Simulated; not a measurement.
# C2H7N: vertical energies of changing the electron count

What does it cost to change the electron count of C2H7N? A script is to give vertical energies of changing the electron count; the system is C2H7N. SMILES: CCN.

All numbers are computed with the Python package of the program. Level of theory: r2SCAN0/aug-cc-pVDZ.

**1. Starting point**

Bond lengths: C1–C2 1.519 Å, C2–N3 1.457 Å, C1–H4 1.095 Å, C1–H5 1.095 Å, C1–H6 1.095 Å, C2–H7 1.095 Å, C2–H8 1.095 Å, N3–H9 1.019 Å, N3–H10 1.019 Å. Angles (14 of 15 angles, heavy atoms first): C1–C2–N3 110.4°, C1–C2–H7 109.8°, C1–C2–H8 109.7°, N3–C2–H7 109.7°, N3–C2–H8 109.3°, C2–C1–H4 110.2°, C2–C1–H5 111.2°, C2–C1–H6 111.3°, C2–N3–H9 109.4°, C2–N3–H10 109.7°, H7–C2–H8 107.8°, H4–C1–H5 107.9°, H4–C1–H6 107.9°, H5–C1–H6 108.2°.

The script holds or builds the structure itself.

**2. Script**

ip_c2h7n.py reads:

```python
"""Vertical ionisation energy and electron affinity of C2H7N."""

import dft as az


def energy_of(molecule, charge=0, unpaired=0):
    calc = (
        molecule.calculation()
        .basis(gaussian="aug-cc-pVDZ")
        .functional("r2scan0")
    )
    if charge:
        calc = calc.charge(charge)
    if unpaired:
        calc = calc.spin("collinear", total=unpaired)
    report = calc.run(threads=1).report
    if report["published_state_doubts"]:
        print("  doubts:", report["published_state_doubts"])
    return report["free_energy_ev"]


def main() -> None:
    geometry_ang = [
        ("C", (1.0452, 0.4751, -0.0218)),
        ("C", (-0.0882, -0.5239, -0.1754)),
        ("N", (-1.3763, 0.1453, -0.051)),
        ("H", (2.0105, -0.0309, -0.1244)),
        ("H", (0.9911, 1.2566, -0.7874)),
        ("H", (1.02, 0.9565, 0.9617)),
        ("H", (-0.0028, -1.3035, 0.5888)),
        ("H", (-0.0243, -1.007, -1.1556)),
        ("H", (-2.1232, -0.5461, -0.1038)),
        ("H", (-1.4518, 0.5778, 0.8689)),
    ]
    molecule = az.Crystal.molecule()
    for symbol, xyz in geometry_ang:
        molecule = molecule.atom(symbol, xyz)

    # delta-SCF style differences, no relaxation
    parent = energy_of(molecule, 0, 0)
    cation = energy_of(molecule, 1, 1)
    print(f"E(N)   = {parent:.5f} eV")
    print(f"E(N-1) = {cation:.5f} eV  (1 unpaired)")
    print(f"vertical ionisation energy {cation - parent:.3f} eV")
    anion = energy_of(molecule, -1, 1)
    print(f"E(N+1) = {anion:.5f} eV  (1 unpaired)")
    print(f"vertical electron affinity {parent - anion:.3f} eV" + ("" if anion < parent else " (unbound in this basis)"))
    print(f"fundamental gap IP - EA = {cation + anion - 2 * parent:.3f} eV")


if __name__ == "__main__":
    main()
```

**3. Running it**

The run is started by

```
python ip_c2h7n.py
```

**Question.** What does it cost to change the electron count at this fixed geometry?

The runs gave:

| quantity | value |
| --- | --- |
| vertical ionisation energy | 9.267 eV |
| vertical electron affinity | -0.649 eV |
| runs compared | 3 |

The ionisation energy is a difference of two total energies at the neutral geometry. Against the measured ionisation energy of C2H7N, 9 eV (quoted in “Experimental and Theoretical Investigations of the Fragmentation of Ethylenediamine Induced by Low-Energy (<10 eV) Electrons”, 2023, pmc:10780159), the calculated 9.27 eV is off by +3.0 %. The calculated value is vertical, at the geometry of the script. The added electron isn't bound in this basis, so the negative affinity reflects the basis as much as the molecule. At this unrelaxed geometry removing an electron costs 9.27 eV and an added one is unbound in this basis (by 0.65 eV). The geometry is a force-field or estimated start, not a minimum of this method, and the basis set is short of its limit. All parts are taken at fixed geometry, without zero-point energy. At an unrelaxed start these energies can be a whole eV from those at the minimum, and a small affinity can change sign. A negative electron affinity means that the anion is unbound here; its size hangs on the basis and tends to about zero as the basis grows, and so does its part in any gap built on it.

**Sources of the measured values.**

“Experimental and Theoretical Investigations of the Fragmentation of Ethylenediamine Induced by Low-Energy (<10 eV) Electrons”, 2023, pmc:10780159 quotes, for the gas of C2H7N: ionisation energy 9 eV.

Timing: 4 timed runs behind this (inputs of 10 atoms) took 7.9 to 78 s of wall time each, on one thread of Arm Neoverse V1. The hosts were shared with other jobs. The program was a development build.
